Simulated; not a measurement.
**P3 (quartet): correlated methods under varied settings at a displaced geometry (v1)**

What do other methods and options give for P3 (quartet) at this geometry, and how long do they take?

Method: the settings change from run to run; program: unnamed code, Gaussian basis.

24 further runs of the same task are left out: 9 that didn't finish, 15 set aside as unsound or not needed. Runs told in other sessions of the task aren't counted.

## Step 1: The geometry

The geometry is a PBE0/def2-TZVP stationary point (not a proven minimum) with its atoms shifted at random (size 0.040 Å).

3 atoms, charge 0, spin multiplicity 4.

Atoms are counted from 1 here; the program's logs count them from 0.

Bond lengths: P1–P2 2.055 Å, P2–P3 2.057 Å. Angles: P1–P2–P3 110.3°.

## Step 2: BCCD(T) on ROHF/cc-pVDZ

File in.yaml:

```yaml
crystal:
  periodic: [false, false, false]
  atoms:
    - {symbol: P, position_ang: [-0.015433, -0.413324, 1.681344]}
    - {symbol: P, position_ang: [-0.016266, 0.783480, 0.010487]}
    - {symbol: P, position_ang: [0.031698, -0.370156, -1.691831]}
basis:
  gaussian: {orbitals: cc-pVDZ}
magnetization: {spin_polarized: false, initial_magnetization: 3}
correlation: {method: bccd_t, electrons: outside_noble_gas}
scf: {lower_state_search: off}
```

Run with:

```
dft run in.yaml --threads 1 --pin off --events-out ev --progress --plain --max-ram 2393MiB
```

The log of the run:

```text
Functional definition: HF
  name "HF"
  cite "Fock, Z. Phys. 61, 126 (1930) doi:10.1007/BF01340294"
  parent pbe
  exchange = exact_x
  correlation = 0
these checks for a lower state are left out or cut short: stability, starts, cluster_reference, orbital_swaps, neighbouring_geometries, increment
578 factors; integrals over basis functions are off by at most 1.1e-3 eV
mean field evaluation 1: about -27812.8519 eV, gradient 7.0e0 eV
mean field evaluation 2: about -27813.2158 eV, gradient 8.2e0 eV
mean field evaluation 4: about -27814.0908 eV, gradient 1.9e0 eV
mean field evaluation 8: about -27814.1939 eV, gradient 3.2e-1 eV
mean field evaluation 16: about -27814.1952 eV, gradient 1.2e-2 eV
mean field evaluation 32: about -27814.2491 eV, gradient 2.7e-6 eV
mean field -27814.24913812 eV, -1022.1548026509 hartree, gradient 2.7e-6 eV, S^2 3.750000; 0 other end points of the search recorded, 0 dependent functions left out
15 core orbitals not correlated: weight in the atoms' cores, before any rotation towards them, 1.000 or more for the frozen orbitals, at most 0.000 for the correlated occupied ones
reference -27814.24913812 eV, -1022.1548026509 hartree; 9, 6 occupied and 30, 33 virtual orbitals, 578 factors
second order -8.04936604 eV of doubles, -0.22843842 eV of singles
cycle   1  -8.92721843 eV  change   -6.4e-1 eV  update   1.2e-1
cycle   2  -9.32100514 eV  change   -3.9e-1 eV  update   5.8e-2
cycle   3  -9.45512059 eV  change   -1.3e-1 eV  update   4.4e-2
cycle   4  -9.44805598 eV  change    7.1e-3 eV  update   2.9e-2
cycle   5  -9.45143379 eV  change   -3.4e-3 eV  update   1.8e-2
cycle   6  -9.43376095 eV  change    1.8e-2 eV  update   1.0e-2
cycle   7  -9.43657364 eV  change   -2.8e-3 eV  update   5.4e-3
cycle   8  -9.43952190 eV  change   -2.9e-3 eV  update   3.1e-3
cycle   9  -9.43698746 eV  change    2.5e-3 eV  update   1.5e-3
cycle  10  -9.43973922 eV  change   -2.8e-3 eV  update   7.0e-4
cycle  11  -9.43874802 eV  change    9.9e-4 eV  update   3.2e-4
cycle  12  -9.43906861 eV  change   -3.2e-4 eV  update   1.5e-4
cycle  13  -9.43914643 eV  change   -7.8e-5 eV  update   8.1e-5
cycle  14  -9.43914362 eV  change    2.8e-6 eV  update   3.8e-5
cycle  15  -9.43914360 eV  change    1.9e-8 eV  update   2.0e-5
cycle  16  -9.43914094 eV  change    2.7e-6 eV  update   1.2e-5
perturbative correction -0.45947944 eV, -0.0168855580 hartree
Total energy: -27824.14775850 eV, -1022.5185702402 hartree
Checks for a lower state left out: stability, starts, cluster_reference, orbital_swaps, neighbouring_geometries, increment
```

Run time: 2.4 s. Hardware: 1 thread of Arm Neoverse V1, shared host.

From the report: correlation -9.8986 eV; largest double amplitude 0.10.

## Step 3: HF (UHF)/def2-mTZVP

File in.yaml:

```yaml
crystal:
  periodic: [false, false, false]
  atoms:
    - {symbol: P, position_ang: [-0.015433, -0.413324, 1.681344]}
    - {symbol: P, position_ang: [-0.016266, 0.783480, 0.010487]}
    - {symbol: P, position_ang: [0.031698, -0.370156, -1.691831]}
basis:
  gaussian: {orbitals: def2-mTZVP}
magnetization: {spin_polarized: true, initial_magnetization: 3}
hamiltonian: {xc: hf}
scf: {lower_state_search: light}
output: {orbitals: {seedname: orbitals}}
```

Same command.

The log of the run:

```text
Functional definition: HF
  name "HF"
  cite "Fock, Z. Phys. 61, 126 (1930) doi:10.1007/BF01340294"
  parent pbe
  exchange = exact_x
  correlation = 0
519 factors; integrals over basis functions are off by at most 1.3e-3 eV
mean field evaluation 1: about -27813.1192 eV, gradient 7.7e0 eV
mean field evaluation 2: about -27813.1298 eV, gradient 7.7e0 eV
mean field evaluation 4: about -27814.6908 eV, gradient 3.1e0 eV
mean field evaluation 8: about -27815.2006 eV, gradient 2.2e-1 eV
mean field evaluation 16: about -27811.2835 eV, gradient 1.3e1 eV
mean field -27815.20207532 eV, -1022.1898224469 hartree, gradient 1.7e-5 eV, S^2 4.207502; 0 other end points of the search recorded, 0 dependent functions left out
reference -27815.20207532 eV, -1022.1898224469 hartree; 24, 21 occupied and 42, 45 virtual orbitals, 519 factors
Total energy: -27815.20207532 eV, -1022.1898224469 hartree
```

Wall time 0.84 s (1 thread of Arm Neoverse V1, shared host).

From the report: ⟨S²⟩ of the determinant 4.208 (pure quartet: 3.75).

## Step 4: CCSD(T) on UHF/6-31G*

File in.yaml:

```yaml
crystal:
  periodic: [false, false, false]
  atoms:
    - {symbol: P, position_ang: [-0.015433, -0.413324, 1.681344]}
    - {symbol: P, position_ang: [-0.016266, 0.783480, 0.010487]}
    - {symbol: P, position_ang: [0.031698, -0.370156, -1.691831]}
basis:
  gaussian: {orbitals: "6-31G*", point_charges: [{charge: 0.50, position_ang: [4.823, -0.338, 0.149]}]}
magnetization: {spin_polarized: true, initial_magnetization: 3}
correlation: {method: ccsd_t, electrons: outside_noble_gas}
```

Same command.

The log of the run:

```text
Functional definition: HF
  name "HF"
  cite "Fock, Z. Phys. 61, 126 (1930) doi:10.1007/BF01340294"
  parent pbe
  exchange = exact_x
  correlation = 0
501 factors; integrals over basis functions are off by at most 6.4e-4 eV
mean field evaluation 1: about -27811.5420 eV, gradient 7.7e0 eV
mean field evaluation 2: about -27811.5997 eV, gradient 7.7e0 eV
mean field evaluation 4: about -27813.1397 eV, gradient 3.1e0 eV
mean field evaluation 8: about -27813.6381 eV, gradient 2.1e-1 eV
mean field evaluation 16: about -27813.4013 eV, gradient 1.8e0 eV
mean field evaluation 32: about -27811.5816 eV, gradient 1.8e0 eV
mean field evaluation 64: about -27811.0083 eV, gradient 3.8e-1 eV
mean field evaluation 96: about -27810.9947 eV, gradient 4.6e-2 eV
mean field -27813.63947336 eV, -1022.1323978839 hartree, gradient 7.8e-6 eV, S^2 4.201026; 2 other end points of the search recorded, 0 dependent functions left out
15 core orbitals not correlated: weight in the atoms' cores, before any rotation towards them, 1.000 or more for the frozen orbitals, at most 0.000 for the correlated occupied ones
reference -27813.63947336 eV, -1022.1323978839 hartree; 9, 6 occupied and 33, 36 virtual orbitals, 501 factors
second order -6.53435403 eV of doubles, -0.00000000 eV of singles
cycle   1  -7.30827629 eV  change   -7.7e-1 eV  update   1.1e-1
cycle   2  -7.73421968 eV  change   -4.3e-1 eV  update   5.2e-2
cycle   3  -7.86439376 eV  change   -1.3e-1 eV  update   3.6e-2
cycle   4  -7.90894325 eV  change   -4.5e-2 eV  update   2.1e-2
cycle   5  -7.92189408 eV  change   -1.3e-2 eV  update   7.8e-3
cycle   6  -7.92758907 eV  change   -5.7e-3 eV  update   3.1e-3
cycle   7  -7.92903580 eV  change   -1.4e-3 eV  update   1.3e-3
cycle   8  -7.92948680 eV  change   -4.5e-4 eV  update   6.1e-4
cycle   9  -7.92952313 eV  change   -3.6e-5 eV  update   2.8e-4
cycle  10  -7.92954595 eV  change   -2.3e-5 eV  update   1.2e-4
cycle  11  -7.92957303 eV  change   -2.7e-5 eV  update   5.6e-5
cycle  12  -7.92955524 eV  change    1.8e-5 eV  update   2.4e-5
cycle  13  -7.92953840 eV  change    1.7e-5 eV  update   1.3e-5
cycle  14  -7.92953415 eV  change    4.2e-6 eV  update   7.0e-6
perturbative correction -0.38029826 eV, -0.0139757033 hartree
Total energy: -27821.94930577 eV, -1022.4377785923 hartree
```

It took 5 s on 1 thread of Arm Neoverse V1, shared host.

From the report: ⟨S²⟩ of the determinant 4.201 (pure quartet: 3.75); correlation -8.3098 eV; T1 0.049; largest double amplitude 0.11.

## Step 5: MP2 on UHF/cc-pVDZ

File in.yaml:

```yaml
crystal:
  periodic: [false, false, false]
  atoms:
    - {symbol: P, position_ang: [-0.015433, -0.413324, 1.681344]}
    - {symbol: P, position_ang: [-0.016266, 0.783480, 0.010487]}
    - {symbol: P, position_ang: [0.031698, -0.370156, -1.691831]}
basis:
  gaussian: {orbitals: cc-pVDZ}
magnetization: {spin_polarized: true, initial_magnetization: 3}
correlation: {method: mp2, electrons: outside_noble_gas}
accuracy: high
output: {forces: true}
```

Launched as before.

The log of the run:

```text
Functional definition: HF
  name "HF"
  cite "Fock, Z. Phys. 61, 126 (1930) doi:10.1007/BF01340294"
  parent pbe
  exchange = exact_x
  correlation = 0
1123 factors; integrals over basis functions are off by at most 3.1e-9 eV
mean field evaluation 1: about -27812.8681 eV, gradient 7.4e0 eV
mean field evaluation 2: about -27813.2535 eV, gradient 8.0e0 eV
mean field evaluation 4: about -27814.7588 eV, gradient 3.1e0 eV
mean field evaluation 8: about -27815.2405 eV, gradient 8.8e-1 eV
mean field evaluation 16: about -27815.2733 eV, gradient 8.0e-6 eV
mean field evaluation 32: about -27812.8176 eV, gradient 3.9e-5 eV
mean field evaluation 64: about -27812.8880 eV, gradient 5.7e-1 eV
mean field evaluation 96: about -27812.7852 eV, gradient 9.7e-1 eV
mean field -27815.27333972 eV, -1022.1924413652 hartree, gradient 2.2e-8 eV, S^2 4.191875; 6 other end points of the search recorded, 0 dependent functions left out
15 core orbitals not correlated: weight in the atoms' cores, before any rotation towards them, 1.000 or more for the frozen orbitals, at most 0.000 for the correlated occupied ones
reference -27815.27333972 eV, -1022.1924413652 hartree; 9, 6 occupied and 30, 33 virtual orbitals, 1123 factors
second order -7.05565861 eV of doubles, -0.00000000 eV of singles
the calculation of the forces begins
Total energy: -27822.32899833 eV, -1022.4517320367 hartree
Atom 0 at    -0.015433    -0.413324     1.681344 Å, force     0.003062    -0.459621     0.449033 eV/Å
Atom 1 at    -0.016266     0.783480     0.010487 Å, force    -0.018456     0.898306    -0.001556 eV/Å
Atom 2 at     0.031698    -0.370156    -1.691831 Å, force     0.015394    -0.438685    -0.447477 eV/Å
Dipole moment:     0.001275    -0.061136    -0.001217 e Å
```

It took 7.5 s on 1 thread of Arm Neoverse V1, shared host.

From the report: ⟨S²⟩ of the determinant 4.192 (pure quartet: 3.75).

## Step 6: CCSDT on ROHF/6-31G

File in.yaml:

```yaml
crystal:
  periodic: [false, false, false]
  atoms:
    - {symbol: P, position_ang: [-0.015433, -0.413324, 1.681344]}
    - {symbol: P, position_ang: [-0.016266, 0.783480, 0.010487]}
    - {symbol: P, position_ang: [0.031698, -0.370156, -1.691831]}
basis:
  gaussian: {orbitals: 6-31G}
magnetization: {spin_polarized: false, initial_magnetization: 3}
correlation: {method: ccsdt, electrons: outside_noble_gas}
scf: {lower_state_search: off}
output: {forces: true}
```

Launched as before.

The log of the run:

```text
Functional definition: HF
  name "HF"
  cite "Fock, Z. Phys. 61, 126 (1930) doi:10.1007/BF01340294"
  parent pbe
  exchange = exact_x
  correlation = 0
these checks for a lower state are left out or cut short: starts, cluster_reference, orbital_swaps, neighbouring_geometries, increment
771 factors; integrals over basis functions are off by at most 3.4e-8 eV
mean field evaluation 1: about -27809.2005 eV, gradient 8.1e0 eV
mean field evaluation 2: about -27809.2088 eV, gradient 8.1e0 eV
mean field evaluation 4: about -27810.0579 eV, gradient 1.4e0 eV
mean field evaluation 8: about -27810.1322 eV, gradient 6.7e-2 eV
mean field evaluation 16: about -27809.9810 eV, gradient 2.0e0 eV
mean field -27810.19701270 eV, -1022.0058897883 hartree, gradient 3.0e-6 eV, S^2 3.750000; 0 other end points of the search recorded, 0 dependent functions left out
15 core orbitals not correlated: weight in the atoms' cores, before any rotation towards them, 1.000 or more for the frozen orbitals, at most 0.000 for the correlated occupied ones
reference -27810.19701270 eV, -1022.0058897883 hartree; 9, 6 occupied and 15, 18 virtual orbitals, 771 factors
second order -3.79717034 eV of doubles, -0.15541494 eV of singles
cycle   1  -4.21315876 eV  change   -2.5e-1 eV  update   1.2e-1
cycle   2  -4.57204631 eV  change   -3.6e-1 eV  update   6.7e-2
cycle   3  -4.85473936 eV  change   -2.8e-1 eV  update   4.9e-2
cycle   4  -4.83624347 eV  change    1.8e-2 eV  update   2.4e-2
cycle   5  -4.85592487 eV  change   -2.0e-2 eV  update   1.6e-2
cycle   6  -4.87662287 eV  change   -2.1e-2 eV  update   8.3e-3
cycle   7  -4.87751539 eV  change   -8.9e-4 eV  update   4.8e-3
cycle   8  -4.88000119 eV  change   -2.5e-3 eV  update   2.4e-3
cycle   9  -4.88206293 eV  change   -2.1e-3 eV  update   1.3e-3
cycle  10  -4.88152070 eV  change    5.4e-4 eV  update   7.3e-4
cycle  11  -4.88199021 eV  change   -4.7e-4 eV  update   4.1e-4
cycle  12  -4.88190171 eV  change    8.8e-5 eV  update   1.9e-4
cycle  13  -4.88193411 eV  change   -3.2e-5 eV  update   1.2e-4
cycle  14  -4.88195124 eV  change   -1.7e-5 eV  update   5.6e-5
cycle  15  -4.88193939 eV  change    1.2e-5 eV  update   2.8e-5
cycle  16  -4.88193983 eV  change   -4.4e-7 eV  update   1.7e-5
cycle  17  -4.88193707 eV  change    2.8e-6 eV  update   9.4e-6
cycle  18  -4.88193322 eV  change    3.8e-6 eV  update   5.5e-6
cycle  19  -4.88193432 eV  change   -1.1e-6 eV  update   3.0e-6
cycle  20  -4.88193451 eV  change   -1.9e-7 eV  update   1.8e-6
cycle  21  -4.88193578 eV  change   -1.3e-6 eV  update   1.2e-6
cycle  22  -4.88193727 eV  change   -1.5e-6 eV  update   8.0e-7
cycle  23  -4.88193799 eV  change   -7.1e-7 eV  update   5.2e-7
the calculation of the forces begins
Total energy: -27815.07895069 eV, -1022.1852977003 hartree
Atom 0 at    -0.015433    -0.413324     1.681344 Å, force    -0.004737    -1.670029     2.745906 eV/Å
Atom 1 at    -0.016266     0.783480     0.010487 Å, force    -0.067937     3.270802     0.046100 eV/Å
Atom 2 at     0.031698    -0.370156    -1.691831 Å, force     0.072674    -1.600774    -2.792006 eV/Å
Dipole moment:     0.001994    -0.096929    -0.000022 e Å
Checks for a lower state left out: starts, cluster_reference, orbital_swaps, neighbouring_geometries, increment
```

Run time: 37 s. Hardware: 1 thread of Arm Neoverse V1, shared host; peak memory 0.48 GiB.

From the report: correlation -4.8819 eV; T1 0.068; largest double amplitude 0.17.

## Step 7: All runs side by side

Where basis and cores are those of an earlier RCCSDT(Q)/cc-pVDZ run (-27824.2455 eV), and the records show the same count of frozen orbitals and kind of state, the miss against it is given; a blank cell means that this couldn't be shown.

```csv
level,correlated,functions,energy (eV),from RCCSDT(Q) (meV),time
BCCD(T) on ROHF/cc-pVDZ,outside noble gas,54,-27824.1478,97.8,2.4 s
HF (UHF)/def2-mTZVP,,66,-27815.2021,,0.84 s
CCSD(T) on UHF/6-31G* (beside a point charge),outside noble gas,57,-27821.9493,,5 s
MP2 on UHF/cc-pVDZ,outside noble gas,54,-27822.3290,1916.5,7.5 s
CCSDT on ROHF/6-31G,outside noble gas,39,-27815.0790,,37 s
```

## Step 8: What came out

| quantity | value |
| --- | --- |
| runs | 5 |
| quickest | HF (UHF)/def2-mTZVP, 0.84 s |
| slowest | CCSDT on ROHF/6-31G, 37 s |

In words: Total energies in different bases, with other cores or another treatment of relativity can't be set against each other. CCSDT on ROHF/6-31G took 44 times as long as HF (UHF)/def2-mTZVP; the jobs differ in more than the method. Among the correlated runs with a miss given, it spans +98 to +1917 meV.
